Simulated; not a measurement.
# SiNH2 (doublet): PBE, BLYP, r2SCAN, B97M-V, PBE0, B3LYP, wB97M-V, B2PLYP over vertical spin and charge gaps, def2-QZVPP, part 2 of 3

Gaussian basis; def2-QZVPP, all electrons in the functionals, frozen cores in the correlation of double hybrids and RPA. Earlier steps stand in the parts before.

## 14. B97M-V, charge 0, doublet

Contents of in.yaml:

```yaml
crystal:
  periodic: [false, false, false]
  atoms:
    - {symbol: Si, position_ang: [0.000000, 0.000000, 0.645532]}
    - {symbol: N, position_ang: [0.000000, 0.000000, -1.059936]}
    - {symbol: H, position_ang: [0.000000, 0.834992, -1.628999]}
    - {symbol: H, position_ang: [0.000000, -0.834993, -1.628999]}
basis:
  gaussian: {orbitals: "def2-QZVPP.json"}
magnetization: {spin_polarized: true, initial_magnetization: 1}
hamiltonian: {xc: {name: B97M-V}}
```

On the command line:

```
$ dft run in.yaml --threads 1 --pin off --events-out ev --progress --plain --max-ram 2393MiB
```

Standard output, cut to the lines that bear on the results:

```text
Functional definition: B97M-V
  name "B97M-V"
  cite "Mardirossian & Head-Gordon, J. Chem. Phys. 142, 074111 (2015) doi:10.1063/1.4907719"
  cite "Becke, J. Chem. Phys. 107, 8554 (1997) doi:10.1063/1.475007"
  cite "Vydrov & Van Voorhis, J. Chem. Phys. 133, 244103 (2010) doi:10.1063/1.3521275"
  # Of w^i u^j: cxij and so on, Table III.
[...]
  gx(w, u) = cx00 + cx01*u + cx02*u^2 + (cx10 + cx11*u)*w
[...]
  gos(w, u) = cos00 + cos01*u + cos03*u^3 + cos10*w + cos32*w^3*u^2
[...]
      + integral(e_c_pw_mod_opposite_spin*gos(b97_w_opposite, b97_u_opposite)) + vv10(b, c)
656 factors; their error is unknown
[...]
mean field -9397.81521252 eV, -345.3633389922 hartree, gradient 3.0e-5 eV, S^2 0.756699; 4 other end points of the search recorded, 0 dependent functions left out
reference -9397.81526462 eV, -345.3633409067 hartree; 12, 11 occupied and 175, 176 virtual orbitals, 656 factors
Total energy: -9397.81526462 eV, -345.3633409067 hartree
```

Wall time 32 s (1 thread of Arm Neoverse V2, shared host); peak memory 0.4 GiB.

From the report: ⟨S²⟩ of the determinant 0.757 (pure doublet: 0.75).

## 15. B97M-V, charge 0, quartet

in.yaml, as its differences from that of step 14:

```diff
@@ -9,3 +9,3 @@
   gaussian: {orbitals: "def2-QZVPP.json"}
-magnetization: {spin_polarized: true, initial_magnetization: 1}
+magnetization: {spin_polarized: true, initial_magnetization: 3}
 hamiltonian: {xc: {name: B97M-V}}
```

Launched as before.

Standard output, cut to the lines that bear on the results:

```text
Functional definition: B97M-V
  name "B97M-V"
  cite "Mardirossian & Head-Gordon, J. Chem. Phys. 142, 074111 (2015) doi:10.1063/1.4907719"
  cite "Becke, J. Chem. Phys. 107, 8554 (1997) doi:10.1063/1.475007"
  cite "Vydrov & Van Voorhis, J. Chem. Phys. 133, 244103 (2010) doi:10.1063/1.3521275"
  # Of w^i u^j: cxij and so on, Table III.
[...]
  gx(w, u) = cx00 + cx01*u + cx02*u^2 + (cx10 + cx11*u)*w
[...]
  gos(w, u) = cos00 + cos01*u + cos03*u^3 + cos10*w + cos32*w^3*u^2
[...]
      + integral(e_c_pw_mod_opposite_spin*gos(b97_w_opposite, b97_u_opposite)) + vv10(b, c)
656 factors; their error is unknown
[...]
mean field -9394.17266932 eV, -345.2294779984 hartree, gradient 1.2e-5 eV, S^2 3.752749; 7 other end points of the search recorded, 0 dependent functions left out
reference -9394.17272328 eV, -345.2294799814 hartree; 13, 10 occupied and 174, 177 virtual orbitals, 656 factors
Total energy: -9394.17272328 eV, -345.2294799814 hartree
```

It took 54 s on 1 thread of Arm Neoverse V2, shared host; peak memory 0.4 GiB.

From the report: ⟨S²⟩ of the determinant 3.753 (pure quartet: 3.75).

From charge 0, doublet: +84.0 kcal/mol.

## 16. B97M-V, charge 1, singlet

in.yaml, as its differences from that of step 15:

```diff
@@ -9,3 +9,3 @@
   gaussian: {orbitals: "def2-QZVPP.json"}
-magnetization: {spin_polarized: true, initial_magnetization: 3}
+total_charge: 1
 hamiltonian: {xc: {name: B97M-V}}
```

The command is unchanged.

Standard output, cut to the lines that bear on the results:

```text
Functional definition: B97M-V
  name "B97M-V"
  cite "Mardirossian & Head-Gordon, J. Chem. Phys. 142, 074111 (2015) doi:10.1063/1.4907719"
  cite "Becke, J. Chem. Phys. 107, 8554 (1997) doi:10.1063/1.475007"
  cite "Vydrov & Van Voorhis, J. Chem. Phys. 133, 244103 (2010) doi:10.1063/1.3521275"
  # Of w^i u^j: cxij and so on, Table III.
[...]
  gx(w, u) = cx00 + cx01*u + cx02*u^2 + (cx10 + cx11*u)*w
[...]
  gos(w, u) = cos00 + cos01*u + cos03*u^3 + cos10*w + cos32*w^3*u^2
[...]
      + integral(e_c_pw_mod_opposite_spin*gos(b97_w_opposite, b97_u_opposite)) + vv10(b, c)
656 factors; their error is unknown
[...]
mean field -9390.92199977 eV, -345.1100180961 hartree, gradient 3.6e-5 eV, S^2 0.000000; 0 other end points of the search recorded, 0 dependent functions left out
reference -9390.92204786 eV, -345.1100198632 hartree; 11, 11 occupied and 176, 176 virtual orbitals, 656 factors
Total energy: -9390.92204786 eV, -345.1100198632 hartree
```

Wall time 8.5 s (1 thread of Arm Neoverse V2, shared host).

From charge 0, doublet: +159.0 kcal/mol.

## 17. B97M-V, charge 1, triplet

in.yaml, as its differences from that of step 16:

```diff
@@ -10,2 +10,3 @@
 total_charge: 1
+magnetization: {spin_polarized: true, initial_magnetization: 2}
 hamiltonian: {xc: {name: B97M-V}}
```

Launched as before.

Standard output, cut to the lines that bear on the results:

```text
Functional definition: B97M-V
  name "B97M-V"
  cite "Mardirossian & Head-Gordon, J. Chem. Phys. 142, 074111 (2015) doi:10.1063/1.4907719"
  cite "Becke, J. Chem. Phys. 107, 8554 (1997) doi:10.1063/1.475007"
  cite "Vydrov & Van Voorhis, J. Chem. Phys. 133, 244103 (2010) doi:10.1063/1.3521275"
  # Of w^i u^j: cxij and so on, Table III.
[...]
  gx(w, u) = cx00 + cx01*u + cx02*u^2 + (cx10 + cx11*u)*w
[...]
  gos(w, u) = cos00 + cos01*u + cos03*u^3 + cos10*w + cos32*w^3*u^2
[...]
      + integral(e_c_pw_mod_opposite_spin*gos(b97_w_opposite, b97_u_opposite)) + vv10(b, c)
656 factors; their error is unknown
[...]
mean field -9387.41603044 eV, -344.9811760997 hartree, gradient 6.5e-6 eV, S^2 2.013522; 14 other end points of the search recorded, 0 dependent functions left out
reference -9387.41608849 eV, -344.9811782330 hartree; 12, 10 occupied and 175, 177 virtual orbitals, 656 factors
Total energy: -9387.41608849 eV, -344.9811782330 hartree
```

It took 98 s on 1 thread of Arm Neoverse V2, shared host; peak memory 0.49 GiB.

From the report: ⟨S²⟩ of the determinant 2.014 (pure triplet: 2.00).

From charge 0, doublet: +239.8 kcal/mol.

## 18. PBE0, charge 0, doublet

in.yaml, as its differences from that of step 17:

```diff
@@ -9,4 +9,4 @@
   gaussian: {orbitals: "def2-QZVPP.json"}
-total_charge: 1
-magnetization: {spin_polarized: true, initial_magnetization: 2}
-hamiltonian: {xc: {name: B97M-V}}
+magnetization: {spin_polarized: true, initial_magnetization: 1}
+hamiltonian: {xc: {name: PBE0}}
+output: {orbitals: {seedname: orbitals}}
```

Same command.

Standard output, cut to the lines that bear on the results:

```text
Functional definition: PBE0
  name "PBE0"
  cite "Adamo & Barone, J. Chem. Phys. 110, 6158 (1999) doi:10.1063/1.478522"
  cite "Perdew, Burke & Ernzerhof, Phys. Rev. Lett. 77, 3865 (1996) doi:10.1103/PhysRevLett.77.3865"
  parent pbe
[...]
676 factors; their error is unknown
[...]
mean field -9395.13053328 eV, -345.2646788499 hartree, gradient 5.0e-5 eV, S^2 0.759768; 1 other end points of the search recorded, 0 dependent functions left out
reference -9395.13056065 eV, -345.2646798556 hartree; 12, 11 occupied and 175, 176 virtual orbitals, 676 factors
Total energy: -9395.13056065 eV, -345.2646798556 hartree
```

Run time: 6.5 s. Hardware: 1 thread of Arm Neoverse V2, shared host; peak memory 0.31 GiB.

From the report: ⟨S²⟩ of the determinant 0.760 (pure doublet: 0.75).

## 19. PBE0, charge 0, quartet

in.yaml, as its differences from that of step 18:

```diff
@@ -9,3 +9,3 @@
   gaussian: {orbitals: "def2-QZVPP.json"}
-magnetization: {spin_polarized: true, initial_magnetization: 1}
+magnetization: {spin_polarized: true, initial_magnetization: 3}
 hamiltonian: {xc: {name: PBE0}}
```

The command is unchanged.

Standard output, cut to the lines that bear on the results:

```text
Functional definition: PBE0
  name "PBE0"
  cite "Adamo & Barone, J. Chem. Phys. 110, 6158 (1999) doi:10.1063/1.478522"
  cite "Perdew, Burke & Ernzerhof, Phys. Rev. Lett. 77, 3865 (1996) doi:10.1103/PhysRevLett.77.3865"
  parent pbe
[...]
676 factors; their error is unknown
[...]
mean field -9391.75921673 eV, -345.1407852519 hartree, gradient 5.2e-5 eV, S^2 3.751939; 1 other end points of the search recorded, 0 dependent functions left out
reference -9391.75924428 eV, -345.1407862642 hartree; 13, 10 occupied and 174, 177 virtual orbitals, 676 factors
Total energy: -9391.75924428 eV, -345.1407862642 hartree
```

Wall time 6 s (1 thread of Arm Neoverse V2, shared host); peak memory 0.31 GiB.

From the report: ⟨S²⟩ of the determinant 3.752 (pure quartet: 3.75).

From charge 0, doublet: +77.7 kcal/mol.

## 20. PBE0, charge 1, singlet

in.yaml, as its differences from that of step 19:

```diff
@@ -9,3 +9,3 @@
   gaussian: {orbitals: "def2-QZVPP.json"}
-magnetization: {spin_polarized: true, initial_magnetization: 3}
+total_charge: 1
 hamiltonian: {xc: {name: PBE0}}
```

Same command.

Standard output, cut to the lines that bear on the results:

```text
Functional definition: PBE0
  name "PBE0"
  cite "Adamo & Barone, J. Chem. Phys. 110, 6158 (1999) doi:10.1063/1.478522"
  cite "Perdew, Burke & Ernzerhof, Phys. Rev. Lett. 77, 3865 (1996) doi:10.1103/PhysRevLett.77.3865"
  parent pbe
[...]
676 factors; their error is unknown
[...]
mean field -9388.09471713 eV, -345.0061173753 hartree, gradient 4.1e-5 eV, S^2 0.000000; 0 other end points of the search recorded, 0 dependent functions left out
reference -9388.09474105 eV, -345.0061182543 hartree; 11, 11 occupied and 176, 176 virtual orbitals, 676 factors
Total energy: -9388.09474105 eV, -345.0061182543 hartree
```

Wall time 2.8 s (1 thread of Arm Neoverse V2, shared host); peak memory 0.26 GiB.

From charge 0, doublet: +162.2 kcal/mol.

## 21. PBE0, charge 1, triplet

in.yaml, as its differences from that of step 20:

```diff
@@ -10,2 +10,3 @@
 total_charge: 1
+magnetization: {spin_polarized: true, initial_magnetization: 2}
 hamiltonian: {xc: {name: PBE0}}
```

Launched as before.

Standard output, cut to the lines that bear on the results:

```text
Functional definition: PBE0
  name "PBE0"
  cite "Adamo & Barone, J. Chem. Phys. 110, 6158 (1999) doi:10.1063/1.478522"
  cite "Perdew, Burke & Ernzerhof, Phys. Rev. Lett. 77, 3865 (1996) doi:10.1103/PhysRevLett.77.3865"
  parent pbe
[...]
676 factors; their error is unknown
[...]
mean field -9384.85872640 eV, -344.8871969096 hartree, gradient 1.6e-5 eV, S^2 2.012695; 2 other end points of the search recorded, 0 dependent functions left out
reference -9384.85875676 eV, -344.8871980253 hartree; 12, 10 occupied and 175, 177 virtual orbitals, 676 factors
Total energy: -9384.85875676 eV, -344.8871980253 hartree
```

It took 7 s on 1 thread of Arm Neoverse V2, shared host; peak memory 0.31 GiB.

From the report: ⟨S²⟩ of the determinant 2.013 (pure triplet: 2.00).

From charge 0, doublet: +236.9 kcal/mol.

## 22. B3LYP, charge 0, doublet

in.yaml, as its differences from that of step 21:

```diff
@@ -9,5 +9,3 @@
   gaussian: {orbitals: "def2-QZVPP.json"}
-total_charge: 1
-magnetization: {spin_polarized: true, initial_magnetization: 2}
-hamiltonian: {xc: {name: PBE0}}
-output: {orbitals: {seedname: orbitals}}
+magnetization: {spin_polarized: true, initial_magnetization: 1}
+hamiltonian: {xc: {name: B3LYP}}
```

The command is unchanged.

Standard output, cut to the lines that bear on the results:

```text
Functional definition: B3LYP
  name "B3LYP"
  cite "Stephens, Devlin, Chabalowski & Frisch, J. Phys. Chem. 98, 11623 (1994) doi:10.1021/j100096a001"
  cite "Becke, Phys. Rev. A 38, 3098 (1988) doi:10.1103/PhysRevA.38.3098"
  cite "Lee, Yang & Parr, Phys. Rev. B 37, 785 (1988) doi:10.1103/PhysRevB.37.785"
  cite "Vosko, Wilk & Nusair, Can. J. Phys. 58, 1200 (1980) doi:10.1139/p80-159"
[...]
671 factors; their error is unknown
[...]
mean field -9400.90262721 eV, -345.4767993892 hartree, gradient 3.3e-5 eV, S^2 0.756373; 1 other end points of the search recorded, 0 dependent functions left out
reference -9400.90282359 eV, -345.4768066063 hartree; 12, 11 occupied and 175, 176 virtual orbitals, 671 factors
Total energy: -9400.90282359 eV, -345.4768066063 hartree
```

Run time: 6.5 s. Hardware: 1 thread of Arm Neoverse V2, shared host; peak memory 0.31 GiB.

From the report: ⟨S²⟩ of the determinant 0.756 (pure doublet: 0.75).

## 23. B3LYP, charge 0, quartet

in.yaml, as its differences from that of step 22:

```diff
@@ -9,3 +9,3 @@
   gaussian: {orbitals: "def2-QZVPP.json"}
-magnetization: {spin_polarized: true, initial_magnetization: 1}
+magnetization: {spin_polarized: true, initial_magnetization: 3}
 hamiltonian: {xc: {name: B3LYP}}
```

Same command.

Standard output, cut to the lines that bear on the results:

```text
Functional definition: B3LYP
  name "B3LYP"
  cite "Stephens, Devlin, Chabalowski & Frisch, J. Phys. Chem. 98, 11623 (1994) doi:10.1021/j100096a001"
  cite "Becke, Phys. Rev. A 38, 3098 (1988) doi:10.1103/PhysRevA.38.3098"
  cite "Lee, Yang & Parr, Phys. Rev. B 37, 785 (1988) doi:10.1103/PhysRevB.37.785"
  cite "Vosko, Wilk & Nusair, Can. J. Phys. 58, 1200 (1980) doi:10.1139/p80-159"
[...]
671 factors; their error is unknown
[...]
mean field -9397.20847576 eV, -345.3410418273 hartree, gradient 3.8e-5 eV, S^2 3.752190; 1 other end points of the search recorded, 0 dependent functions left out
reference -9397.20866560 eV, -345.3410488040 hartree; 13, 10 occupied and 174, 177 virtual orbitals, 671 factors
Total energy: -9397.20866560 eV, -345.3410488040 hartree
```

Run time: 6.5 s. Hardware: 1 thread of Arm Neoverse V2, shared host; peak memory 0.3 GiB.

From the report: ⟨S²⟩ of the determinant 3.752 (pure quartet: 3.75).

From charge 0, doublet: +85.2 kcal/mol.

## 24. B3LYP, charge 1, singlet

in.yaml, as its differences from that of step 23:

```diff
@@ -9,3 +9,3 @@
   gaussian: {orbitals: "def2-QZVPP.json"}
-magnetization: {spin_polarized: true, initial_magnetization: 3}
+total_charge: 1
 hamiltonian: {xc: {name: B3LYP}}
```

Same command.

Standard output, cut to the lines that bear on the results:

```text
Functional definition: B3LYP
  name "B3LYP"
  cite "Stephens, Devlin, Chabalowski & Frisch, J. Phys. Chem. 98, 11623 (1994) doi:10.1021/j100096a001"
  cite "Becke, Phys. Rev. A 38, 3098 (1988) doi:10.1103/PhysRevA.38.3098"
  cite "Lee, Yang & Parr, Phys. Rev. B 37, 785 (1988) doi:10.1103/PhysRevB.37.785"
  cite "Vosko, Wilk & Nusair, Can. J. Phys. 58, 1200 (1980) doi:10.1139/p80-159"
[...]
671 factors; their error is unknown
[...]
mean field -9393.93505575 eV, -345.2207458609 hartree, gradient 4.3e-5 eV, S^2 0.000000; 0 other end points of the search recorded, 0 dependent functions left out
reference -9393.93524235 eV, -345.2207527184 hartree; 11, 11 occupied and 176, 176 virtual orbitals, 671 factors
Total energy: -9393.93524235 eV, -345.2207527184 hartree
```

It took 3.2 s on 1 thread of Arm Neoverse V2, shared host; peak memory 0.26 GiB.

From charge 0, doublet: +160.7 kcal/mol.

(Part 2 of 3 ends here.)
